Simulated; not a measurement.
# Al₂H₂ (singlet): wB97M-V, B2PLYP, RKS PBE0 over a scan of the scale of all distances, 6-31G, part 2 of 3

Gaussian basis; 6-31G, all electrons in the functionals, frozen cores in the correlation of double hybrids and RPA.

## (8) wB97M-V, 2.005

in.yaml reads:

```yaml
crystal:
  periodic: [false, false, false]
  atoms:
    - {symbol: Al, position_ang: [0.000000, -0.307776, 2.623320]}
    - {symbol: Al, position_ang: [0.000000, 0.307776, -2.623320]}
    - {symbol: H, position_ang: [0.000000, 2.293515, 4.576445]}
    - {symbol: H, position_ang: [0.000000, -2.293515, -4.576445]}
basis:
  gaussian: {orbitals: 6-31G}
magnetization: {spin_polarized: true, initial_magnetization: 0}
hamiltonian: {xc: {name: wB97M-V}}
output: {orbitals: {seedname: orbitals}}
```

Launch:

```sh
dft run in.yaml --threads 1 --pin off --events-out ev --progress --plain --max-ram 2393MiB
```

The log of the run:

```text
Functional definition: wB97M-V
  name "wB97M-V"
  cite "Mardirossian & Head-Gordon, J. Chem. Phys. 144, 214110 (2016) doi:10.1063/1.4952647"
  cite "Becke, J. Chem. Phys. 107, 8554 (1997) doi:10.1063/1.475007"
  cite "Vydrov & Van Voorhis, J. Chem. Phys. 133, 244103 (2010) doi:10.1063/1.3521275"
  # Of w^i u^j: cxij and so on, Table III.
  parameter omega = 0.3/bohr
  parameter cx = 0.15
  parameter cx01 = 1.007
  parameter cx10 = 0.259
  parameter css00 = 0.443
  parameter css04 = -1.437
  parameter css10 = -4.535
  parameter css20 = -3.390
  parameter css43 = 4.278
  parameter cos00 = 1.000
  parameter cos10 = 1.358
  parameter cos20 = 2.924
  parameter cos21 = -8.812
  parameter cos60 = -1.390
  parameter cos61 = 9.142
  parameter b = 6.0
  parameter c = 0.01
  gx(w, u) = 1 - cx + cx01*u + cx10*w
  gss(w, u) = css00 + css04*u^4 + css10*w + css20*w^2 + css43*w^4*u^3
  gos(w, u) = cos00 + cos10*w + (cos20 + cos21*u)*w^2 + (cos60 + cos61*u)*w^6
  exchange = spin_sum(e_x_unif_sr(omega)*gx(b97_w, b97_u_x)) + cx*exact_x_sr(omega) + exact_x_lr(omega)
  correlation = spin_sum(e_c_pw_mod_same_spin*gss(b97_w, b97_u_same))
      + integral(e_c_pw_mod_opposite_spin*gos(b97_w_opposite, b97_u_opposite)) + vv10(b, c)
342 factors; integrals over basis functions are off by at most 2.1e-4 eV
164 factors; integrals over basis functions are off by at most 2.5e-5 eV
mean field evaluation 1: about -13210.9825 eV, gradient 1.4e1 eV
mean field evaluation 2: about -13210.7007 eV, gradient 1.5e1 eV
mean field evaluation 4: about -13215.6585 eV, gradient 3.1e-1 eV
mean field evaluation 8: about -13215.6629 eV, gradient 3.3e-2 eV
mean field evaluation 16: about -13215.6631 eV, gradient 4.6e-5 eV
mean field evaluation 32: about -13215.9369 eV, gradient 1.6e-5 eV
mean field evaluation 64: about -13215.8368 eV, gradient 8.9e-1 eV
mean field evaluation 96: about -13215.6540 eV, gradient 6.0e-1 eV
mean field -13215.93690160 eV, -485.6767230502 hartree, gradient 1.6e-5 eV, S^2 1.050059; 10 other end points of the search recorded, 0 dependent functions left out
reference -13215.93695474 eV, -485.6767250030 hartree; 14, 14 occupied and 16, 16 virtual orbitals, 342 factors
Total energy: -13215.93695474 eV, -485.6767250030 hartree
```

Run time: 38 s. Hardware: 1 thread of Arm Neoverse V1, shared host.

From the report: ⟨S²⟩ of the determinant 1.050 (pure singlet: 0.00). The determinant is far from a pure spin state, so its energy mixes those of several spin states (harmless only where they are near-degenerate, as at dissociation).

From 1.000: +129.2 kcal/mol.

## (9) wB97M-V, 2.363

in.yaml reads:

```yaml
crystal:
  periodic: [false, false, false]
  atoms:
    - {symbol: Al, position_ang: [0.000000, -0.362730, 3.091723]}
    - {symbol: Al, position_ang: [0.000000, 0.362730, -3.091723]}
    - {symbol: H, position_ang: [0.000000, 2.703031, 5.393585]}
    - {symbol: H, position_ang: [0.000000, -2.703031, -5.393585]}
basis:
  gaussian: {orbitals: 6-31G}
magnetization: {spin_polarized: true, initial_magnetization: 0}
hamiltonian: {xc: {name: wB97M-V}}
output: {forces: true, orbitals: {seedname: orbitals}}
```

Same command.

The log of the run:

```text
Functional definition: wB97M-V
  name "wB97M-V"
  cite "Mardirossian & Head-Gordon, J. Chem. Phys. 144, 214110 (2016) doi:10.1063/1.4952647"
  cite "Becke, J. Chem. Phys. 107, 8554 (1997) doi:10.1063/1.475007"
  cite "Vydrov & Van Voorhis, J. Chem. Phys. 133, 244103 (2010) doi:10.1063/1.3521275"
  # Of w^i u^j: cxij and so on, Table III.
  parameter omega = 0.3/bohr
  parameter cx = 0.15
  parameter cx01 = 1.007
  parameter cx10 = 0.259
  parameter css00 = 0.443
  parameter css04 = -1.437
  parameter css10 = -4.535
  parameter css20 = -3.390
  parameter css43 = 4.278
  parameter cos00 = 1.000
  parameter cos10 = 1.358
  parameter cos20 = 2.924
  parameter cos21 = -8.812
  parameter cos60 = -1.390
  parameter cos61 = 9.142
  parameter b = 6.0
  parameter c = 0.01
  gx(w, u) = 1 - cx + cx01*u + cx10*w
  gss(w, u) = css00 + css04*u^4 + css10*w + css20*w^2 + css43*w^4*u^3
  gos(w, u) = cos00 + cos10*w + (cos20 + cos21*u)*w^2 + (cos60 + cos61*u)*w^6
  exchange = spin_sum(e_x_unif_sr(omega)*gx(b97_w, b97_u_x)) + cx*exact_x_sr(omega) + exact_x_lr(omega)
  correlation = spin_sum(e_c_pw_mod_same_spin*gss(b97_w, b97_u_same))
      + integral(e_c_pw_mod_opposite_spin*gos(b97_w_opposite, b97_u_opposite)) + vv10(b, c)
342 factors; integrals over basis functions are off by at most 2.2e-4 eV
164 factors; integrals over basis functions are off by at most 2.8e-5 eV
mean field evaluation 1: about -13208.2678 eV, gradient 1.4e1 eV
mean field evaluation 2: about -13193.1198 eV, gradient 1.8e1 eV
mean field evaluation 4: about -13213.1042 eV, gradient 5.7e0 eV
mean field evaluation 8: about -13213.9486 eV, gradient 1.6e-1 eV
mean field evaluation 16: about -13213.9498 eV, gradient 8.6e-3 eV
mean field evaluation 32: about -13213.7239 eV, gradient 6.1e0 eV
mean field evaluation 64: about -13215.2567 eV, gradient 4.1e-5 eV
mean field evaluation 96: about -13215.2585 eV, gradient 3.1e-5 eV
mean field evaluation 128: about -13215.0492 eV, gradient 4.0e-6 eV
mean field evaluation 160: about -13215.2479 eV, gradient 2.4e-1 eV
mean field -13215.25852182 eV, -485.6517930528 hartree, gradient 1.6e-7 eV, S^2 1.727594; 13 other end points of the search recorded, 0 dependent functions left out
the calculation of the forces begins
reference -13215.25857732 eV, -485.6517950925 hartree; 14, 14 occupied and 16, 16 virtual orbitals, 342 factors
Total energy: -13215.25857732 eV, -485.6517950925 hartree
Atom 0 at     0.000000    -0.362730     3.091723 Å, force     0.000000     0.256839     0.162804 eV/Å
Atom 1 at     0.000000     0.362730    -3.091723 Å, force    -0.000000    -0.256839    -0.162804 eV/Å
Atom 2 at     0.000000     2.703031     5.393585 Å, force    -0.000000    -0.247971    -0.179177 eV/Å
Atom 3 at     0.000000    -2.703031    -5.393585 Å, force     0.000000     0.247971     0.179177 eV/Å
Dipole moment:     0.000000     0.000000     0.000000 e Å
```

It took 85 s on 1 thread of Arm Neoverse V1, shared host.

From the report: ⟨S²⟩ of the determinant 1.728 (pure singlet: 0.00). The determinant is far from a pure spin state, so its energy mixes those of several spin states (harmless only where they are near-degenerate, as at dissociation).

From 1.000: +144.9 kcal/mol.

## (10) B2PLYP, 0.889

in.yaml reads:

```yaml
crystal:
  periodic: [false, false, false]
  atoms:
    - {symbol: Al, position_ang: [0.000000, -0.136465, 1.163158]}
    - {symbol: Al, position_ang: [0.000000, 0.136465, -1.163158]}
    - {symbol: H, position_ang: [0.000000, 1.016925, 2.029157]}
    - {symbol: H, position_ang: [0.000000, -1.016925, -2.029157]}
basis:
  gaussian: {orbitals: 6-31G}
magnetization: {spin_polarized: true, initial_magnetization: 0}
hamiltonian: {xc: {name: B2PLYP}}
correlation: {electrons: outside_noble_gas}
```

Launched as before.

The log of the run (excerpt; [...] marks lines left out):

```text
Functional definition: B2PLYP
  name "B2PLYP"
  cite "Grimme, J. Chem. Phys. 124, 034108 (2006) doi:10.1063/1.2148954"
  cite "Becke, Phys. Rev. A 38, 3098 (1988) doi:10.1103/PhysRevA.38.3098"
  cite "Lee, Yang & Parr, Phys. Rev. B 37, 785 (1988) doi:10.1103/PhysRevB.37.785"
[...]
340 factors; integrals over basis functions are off by at most 1.3e-4 eV
[...]
mean field -13213.96948512 eV, -485.6044218278 hartree, gradient 1.3e-9 eV, S^2 0.299076; 10 other end points of the search recorded, 0 dependent functions left out
10 core orbitals not correlated: weight in the atoms' cores, before any rotation towards them, 1.000 or more for the frozen orbitals, at most 0.000 for the correlated occupied ones
reference -13213.96962696 eV, -485.6044270403 hartree; 4, 4 occupied and 16, 16 virtual orbitals, 340 factors
second order -2.15446375 eV of doubles, -0.00000000 eV of singles
Total energy: -13214.55133217 eV, -485.6258043126 hartree
```

Wall time 8.5 s (1 thread of Arm Neoverse V1, shared host).

From the report: ⟨S²⟩ of the determinant 0.299 (pure singlet: 0.00).

## (11) B2PLYP, 1.000

in.yaml reads:

```yaml
crystal:
  periodic: [false, false, false]
  atoms:
    - {symbol: Al, position_ang: [0.000000, -0.153504, 1.308389]}
    - {symbol: Al, position_ang: [0.000000, 0.153504, -1.308389]}
    - {symbol: H, position_ang: [0.000000, 1.143898, 2.282516]}
    - {symbol: H, position_ang: [0.000000, -1.143898, -2.282516]}
basis:
  gaussian: {orbitals: 6-31G}
magnetization: {spin_polarized: true, initial_magnetization: 0}
hamiltonian: {xc: {name: B2PLYP}}
correlation: {electrons: outside_noble_gas}
```

The command is unchanged.

The log of the run (excerpt; [...] marks lines left out):

```text
Functional definition: B2PLYP
  name "B2PLYP"
  cite "Grimme, J. Chem. Phys. 124, 034108 (2006) doi:10.1063/1.2148954"
  cite "Becke, Phys. Rev. A 38, 3098 (1988) doi:10.1103/PhysRevA.38.3098"
  cite "Lee, Yang & Parr, Phys. Rev. B 37, 785 (1988) doi:10.1103/PhysRevB.37.785"
[...]
340 factors; integrals over basis functions are off by at most 1.5e-4 eV
[...]
mean field -13214.84899036 eV, -485.6367430494 hartree, gradient 1.5e-6 eV, S^2 0.276504; 6 other end points of the search recorded, 0 dependent functions left out
10 core orbitals not correlated: weight in the atoms' cores, before any rotation towards them, 1.000 or more for the frozen orbitals, at most 0.000 for the correlated occupied ones
reference -13214.84913713 eV, -485.6367484431 hartree; 4, 4 occupied and 16, 16 virtual orbitals, 340 factors
second order -2.25562465 eV of doubles, -0.00000000 eV of singles
Total energy: -13215.45815579 eV, -485.6591294659 hartree
```

It took 3.8 s on 1 thread of Arm Neoverse V1, shared host.

From the report: ⟨S²⟩ of the determinant 0.277 (pure singlet: 0.00).

## (12) B2PLYP, 1.133

in.yaml reads:

```yaml
crystal:
  periodic: [false, false, false]
  atoms:
    - {symbol: Al, position_ang: [0.000000, -0.173920, 1.482405]}
    - {symbol: Al, position_ang: [0.000000, 0.173920, -1.482405]}
    - {symbol: H, position_ang: [0.000000, 1.296036, 2.586091]}
    - {symbol: H, position_ang: [0.000000, -1.296036, -2.586091]}
basis:
  gaussian: {orbitals: 6-31G}
magnetization: {spin_polarized: true, initial_magnetization: 0}
hamiltonian: {xc: {name: B2PLYP}}
correlation: {electrons: outside_noble_gas}
```

Launched as before.

The log of the run (excerpt; [...] marks lines left out):

```text
Functional definition: B2PLYP
  name "B2PLYP"
  cite "Grimme, J. Chem. Phys. 124, 034108 (2006) doi:10.1063/1.2148954"
  cite "Becke, Phys. Rev. A 38, 3098 (1988) doi:10.1103/PhysRevA.38.3098"
  cite "Lee, Yang & Parr, Phys. Rev. B 37, 785 (1988) doi:10.1103/PhysRevB.37.785"
[...]
340 factors; integrals over basis functions are off by at most 1.5e-4 eV
[...]
mean field -13214.50783161 eV, -485.6242056967 hartree, gradient 5.5e-6 eV, S^2 0.000000; 6 other end points of the search recorded, 0 dependent functions left out
10 core orbitals not correlated: weight in the atoms' cores, before any rotation towards them, 1.000 or more for the frozen orbitals, at most 0.000 for the correlated occupied ones
reference -13214.50798391 eV, -485.6242112935 hartree; 4, 4 occupied and 16, 16 virtual orbitals, 340 factors
second order -2.55384845 eV of doubles, -0.00000000 eV of singles
Total energy: -13215.19752299 eV, -485.6495513874 hartree
```

Run time: 3.1 s. Hardware: 1 thread of Arm Neoverse V1, shared host.

From the report: ⟨S²⟩ of the determinant 0.000 (pure singlet: 0.00).

From 1.000: +6.0 kcal/mol.

## (13) B2PLYP, 1.287

in.yaml reads:

```yaml
crystal:
  periodic: [false, false, false]
  atoms:
    - {symbol: Al, position_ang: [0.000000, -0.197560, 1.683897]}
    - {symbol: Al, position_ang: [0.000000, 0.197560, -1.683897]}
    - {symbol: H, position_ang: [0.000000, 1.472197, 2.937598]}
    - {symbol: H, position_ang: [0.000000, -1.472197, -2.937598]}
basis:
  gaussian: {orbitals: 6-31G}
magnetization: {spin_polarized: true, initial_magnetization: 0}
hamiltonian: {xc: {name: B2PLYP}}
correlation: {electrons: outside_noble_gas}
```

Launched as before.

The log of the run (excerpt; [...] marks lines left out):

```text
Functional definition: B2PLYP
  name "B2PLYP"
  cite "Grimme, J. Chem. Phys. 124, 034108 (2006) doi:10.1063/1.2148954"
  cite "Becke, Phys. Rev. A 38, 3098 (1988) doi:10.1103/PhysRevA.38.3098"
  cite "Lee, Yang & Parr, Phys. Rev. B 37, 785 (1988) doi:10.1103/PhysRevB.37.785"
[...]
340 factors; integrals over basis functions are off by at most 1.9e-4 eV
[...]
mean field -13213.57356040 eV, -485.5898718628 hartree, gradient 1.4e-6 eV, S^2 0.000000; 4 other end points of the search recorded, 0 dependent functions left out
10 core orbitals not correlated: weight in the atoms' cores, before any rotation towards them, 1.000 or more for the frozen orbitals, at most 0.000 for the correlated occupied ones
reference -13213.57371873 eV, -485.5898776813 hartree; 4, 4 occupied and 16, 16 virtual orbitals, 340 factors
second order -2.60719016 eV of doubles, -0.00000000 eV of singles
Total energy: -13214.27766007 eV, -485.6157470485 hartree
```

It took 1.8 s on 1 thread of Arm Neoverse V1, shared host.

From the report: ⟨S²⟩ of the determinant 0.000 (pure singlet: 0.00).

From 1.000: +27.2 kcal/mol.

## (14) B2PLYP, 1.514

in.yaml reads:

```yaml
crystal:
  periodic: [false, false, false]
  atoms:
    - {symbol: Al, position_ang: [0.000000, -0.232405, 1.980901]}
    - {symbol: Al, position_ang: [0.000000, 0.232405, -1.980901]}
    - {symbol: H, position_ang: [0.000000, 1.731862, 3.455729]}
    - {symbol: H, position_ang: [0.000000, -1.731862, -3.455729]}
basis:
  gaussian: {orbitals: 6-31G}
magnetization: {spin_polarized: true, initial_magnetization: 0}
hamiltonian: {xc: {name: B2PLYP}}
correlation: {electrons: outside_noble_gas}
```

The command is unchanged.

The log of the run (excerpt; [...] marks lines left out):

```text
Functional definition: B2PLYP
  name "B2PLYP"
  cite "Grimme, J. Chem. Phys. 124, 034108 (2006) doi:10.1063/1.2148954"
  cite "Becke, Phys. Rev. A 38, 3098 (1988) doi:10.1103/PhysRevA.38.3098"
  cite "Lee, Yang & Parr, Phys. Rev. B 37, 785 (1988) doi:10.1103/PhysRevB.37.785"
[...]
340 factors; integrals over basis functions are off by at most 1.7e-4 eV
[...]
mean field -13211.99531124 eV, -485.5318722759 hartree, gradient 3.4e-6 eV, S^2 0.000000; 6 other end points of the search recorded, 0 dependent functions left out
10 core orbitals not correlated: weight in the atoms' cores, before any rotation towards them, 1.000 or more for the frozen orbitals, at most 0.000 for the correlated occupied ones
reference -13211.99547737 eV, -485.5318783811 hartree; 4, 4 occupied and 16, 16 virtual orbitals, 340 factors
second order -2.86791508 eV of doubles, -0.00000000 eV of singles
Total energy: -13212.76981444 eV, -485.5603347436 hartree
```

Wall time 2.8 s (1 thread of Arm Neoverse V1, shared host).

From the report: ⟨S²⟩ of the determinant 0.000 (pure singlet: 0.00).

From 1.000: +62.0 kcal/mol.

## (15) B2PLYP, 1.751

in.yaml reads:

```yaml
crystal:
  periodic: [false, false, false]
  atoms:
    - {symbol: Al, position_ang: [0.000000, -0.268786, 2.290989]}
    - {symbol: Al, position_ang: [0.000000, 0.268786, -2.290989]}
    - {symbol: H, position_ang: [0.000000, 2.002965, 3.996686]}
    - {symbol: H, position_ang: [0.000000, -2.002965, -3.996686]}
basis:
  gaussian: {orbitals: 6-31G}
magnetization: {spin_polarized: true, initial_magnetization: 0}
hamiltonian: {xc: {name: B2PLYP}}
correlation: {electrons: outside_noble_gas}
```

Same command.

The log of the run (excerpt; [...] marks lines left out):

```text
Functional definition: B2PLYP
  name "B2PLYP"
  cite "Grimme, J. Chem. Phys. 124, 034108 (2006) doi:10.1063/1.2148954"
  cite "Becke, Phys. Rev. A 38, 3098 (1988) doi:10.1103/PhysRevA.38.3098"
  cite "Lee, Yang & Parr, Phys. Rev. B 37, 785 (1988) doi:10.1103/PhysRevB.37.785"
[...]
340 factors; integrals over basis functions are off by at most 2.3e-4 eV
[...]
mean field -13210.64816197 eV, -485.4823654535 hartree, gradient 1.8e-6 eV, S^2 0.788144; 13 other end points of the search recorded, 0 dependent functions left out
10 core orbitals not correlated: weight in the atoms' cores, before any rotation towards them, 1.000 or more for the frozen orbitals, at most 0.000 for the correlated occupied ones
reference -13210.64833885 eV, -485.4823719536 hartree; 4, 4 occupied and 16, 16 virtual orbitals, 340 factors
second order -2.11675709 eV of doubles, -0.00000000 eV of singles
Total energy: -13211.21986326 eV, -485.5033750884 hartree
```

It took 7 s on 1 thread of Arm Neoverse V1, shared host.

From the report: ⟨S²⟩ of the determinant 0.788 (pure singlet: 0.00). The determinant is far from a pure spin state, so its energy mixes those of several spin states (harmless only where they are near-degenerate, as at dissociation).

From 1.000: +97.7 kcal/mol.

[end of part 2 of 3]
